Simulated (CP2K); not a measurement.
# PM6 run of C3HN (cyanoacetylene)

What is the vertical electron affinity of C3HN (cyanoacetylene) at PM6? 

The calculation is run with CP2K 2026.2.

1 further run of the same task is left out (set aside as unsound or not needed).

**Experimental background.**

NIST CCCBDB quotes, for the gas: dipole moment 3.72 D.

The runs below are set against these values where they give the same quantity.

**1. Starting point**

The species is C3HN (5 atoms), meant as a singlet with charge 0. As SMILES, `C#CC#N`. The coordinates come from a PBE0-D4/def2-TZVP relaxation.

Bond lengths: C1–C2 1.201 Å, C2–C3 1.369 Å, C3–N4 1.154 Å, C1–H5 1.066 Å. Angles: C1–C2–C3 180.0°, C2–C3–N4 180.0°, C2–C1–H5 179.9°.

**2. A single-point energy at PM6**

Contents of molecule.xyz:

```xyz
5

C     -0.137800     1.253000     0.148800
C     -0.000300     0.068900     0.002100
C      0.157500    -1.280600    -0.165000
N      0.291100    -2.418400    -0.305600
H     -0.260600     2.303500     0.278300
```

Contents of qs.inp:

```
&GLOBAL
  PROJECT qs
  RUN_TYPE ENERGY
  PRINT_LEVEL MEDIUM
&END
&FORCE_EVAL
  METHOD QUICKSTEP
  &DFT
    &QS
      METHOD PM6
      EPS_DEFAULT 1.0E-10
      &SE
        &COULOMB
          CUTOFF [angstrom] 50
          RC_RANGE [angstrom] 0
        &END
        &EXCHANGE
          CUTOFF [angstrom] 50
          RC_RANGE [angstrom] 0
        &END
      &END
    &END
    # isolated system
    &POISSON
      PERIODIC NONE
      POISSON_SOLVER ANALYTIC
    &END
    &SCF
      SCF_GUESS ATOMIC
      EPS_SCF 1.0E-07
      MAX_SCF 150
      &DIAGONALIZATION
        ALGORITHM STANDARD
      &END
      &MIXING
        METHOD DIRECT_P_MIXING
        ALPHA 0.4
      &END
    &END
    &PRINT
      &MOMENTS
        PERIODIC F
        REFERENCE COM
        MAX_MOMENT 1
      &END
      &MO ON
        ENERGIES T
        OCCUPATION_NUMBERS T
        NDIGITS 6
        &EACH
          QS_SCF 0
        &END
        ADD_LAST NUMERIC
      &END
      &HIRSHFELD OFF
      &END
    &END
  &END
  # structure
  &SUBSYS
    # vacuum box
    &CELL
      ABC 8.6 12.7 8.6
      PERIODIC NONE
    &END
    &TOPOLOGY
      COORD_FILE_NAME molecule.xyz
      COORD_FILE_FORMAT XYZ
      &CENTER_COORDINATES
      &END
    &END
  &END
&END
```

Run with:

```bash
OMP_NUM_THREADS=1 cp2k.psmp -i qs.inp > qs.out 2>&1
```

The program printed:

```text
CP2K| version string:                                       CP2K version 2026.2
[...]
 GLOBAL| Method name                                                        CP2K
[...]
 GLOBAL| Run type                                                         ENERGY
[...]
                             - Atoms:                                          5
[...]
                             - Spherical basis functions:                     17
[...]
 Number of electrons:                                                         18
[...]
     1 P_Mix/Diag. 0.40E+00    0.0     0.92428104       -15.4353183628 -1.54E+01
[...]
    16 DIIS/Diag.  0.13E-06    0.0     0.00000009       -20.4971405500 -1.72E-12
  *** SCF run converged in    16 steps ***
  Core-core repulsion energy [eV]:                            846.35481625392697
  Core Hamiltonian energy [eV]:                              -887.00405962062337
  Two-electron integral energy [eV]:                        -1034.21263220171954
  Electronic energy [eV]:                                   -1404.11037572148302
  Total energy [eV]:                                         -557.75555946755617
  Atomic reference energy [eV]:                               561.19411582990097
  Heat of formation [kcal/mol]:                                79.29499974906071
[...]
 SE_DIPOLE| Moment [Debye]          0.41486774      -3.54621196      -0.43822505
 SE_DIPOLE| Derivative [a.u.]       0.00000000       0.00000000       0.00000000
 ENERGY| Total FORCE_EVAL ( QS ) energy [hartree]            -20.497140549989737
[...]
```

Run time: 0.38 s. Hardware: 1 thread of Arm Neoverse N1, shared host; peak memory 0.14 GiB.

**3. The doublet anion at the same level**

molecule.xyz is that of step 2.

Contents of mol.inp:

```
&force_eval
    method QUICKSTEP
    &dft
        charge -1
        multiplicity 2
        spin_polarized T
        &qs
            method PM6
            eps_default 1.0E-10
            &se
                &coulomb
                    cutoff [angstrom] 50
                    rc_range [angstrom] 0
                &end
                &exchange
                    cutoff [angstrom] 50
                    rc_range [angstrom] 0
                &end
            &end
        &end
        # no periodic images
        &poisson
            periodic NONE
            poisson_solver ANALYTIC
        &end
        &scf
            scf_guess ATOMIC
            eps_scf 1.0E-07
            max_scf 40
            &ot
                minimizer DIIS
                preconditioner FULL_SINGLE_INVERSE
            &end
            &outer_scf
                eps_scf 1.0E-07
                max_scf 10
            &end
        &end
        # extra output
        &print
            &moments
                periodic F
                reference COM
                max_moment 1
            &end
            &mo_cubes
                nlumo 5
                nhomo -1
                write_cube F
            &end
            &hirshfeld OFF
            &end
        &end
    &end
    &subsys
        # box in angstrom
        &cell
            abc 8.6 12.7 8.6
            periodic NONE
        &end
        &topology
            coord_file_name molecule.xyz
            coord_file_format XYZ
            &center_coordinates
            &end
        &end
    &end
&end
&global
    project_name mol
    run_type ENERGY
    print_level MEDIUM
&end
```

Run with:

```bash
OMP_NUM_THREADS=1 cp2k.psmp -i mol.inp > mol.out 2>&1
```

The program printed:

```text
CP2K| version string:                                       CP2K version 2026.2
[...]
 GLOBAL| Method name                                                        CP2K
[...]
 GLOBAL| Run type                                                         ENERGY
[...]
                             - Atoms:                                          5
[...]
                             - Spherical basis functions:                     17
[...]
 Number of electrons:                                                         10
[...]
     1 OT DIIS     0.80E-01    0.0     0.17371237       -16.9243830224 -1.69E+01
[...]
    16 OT DIIS     0.80E-01    0.0     0.00000007       -20.5170635055 -2.60E-12
  *** SCF run converged in    16 steps ***
  Core-core repulsion energy [eV]:                            846.35481625392697
  Core Hamiltonian energy [eV]:                              -926.17514234078806
  Two-electron integral energy [eV]:                         -956.95472914145648
  Electronic energy [eV]:                                   -1404.65250691151641
  Total energy [eV]:                                         -558.29769065758933
  Atomic reference energy [eV]:                               561.19411582990097
  Heat of formation [kcal/mol]:                                66.79315651961888
[...]
 SE_DIPOLE| Moment [Debye]          0.25042715      -2.12600379      -0.26160565
 SE_DIPOLE| Derivative [a.u.]       0.00000000       0.00000000       0.00000000
 *** WARNING in qs_scf_post_se.F:140 :: Printing of MO cube files not ***
 *** implemented for Semi-Empirical method.                           ***
 ENERGY| Total FORCE_EVAL ( QS ) energy [hartree]            -20.517063505503170
[...]
```

It took 2.1 s on 1 thread of Arm Neoverse N1, shared host; peak memory 0.14 GiB.

**4. Outcome**

Level: PM6.

```
                                         quantity          value
                       singlet C3HN: total energy   -20.49714 Eh
                      singlet C3HN: dipole moment         3.60 D
                        singlet C3HN: HOMO energy      -11.99 eV
                  singlet C3HN: heat of formation  79.3 kcal/mol
                      doublet anion: total energy   -20.51706 Eh
                 doublet anion: heat of formation  66.8 kcal/mol
vertical electron affinity (to the doublet anion)       0.542 eV
```

**Reading.** At fixed nuclei the extra electron is bound by 0.54 eV (52.3 kJ/mol). A minimal valence basis can't be trusted even for the sign of an electron affinity. The measured dipole moment is 3.72 D (NIST CCCBDB); the computed value is 0.12 D (3 %) too low.
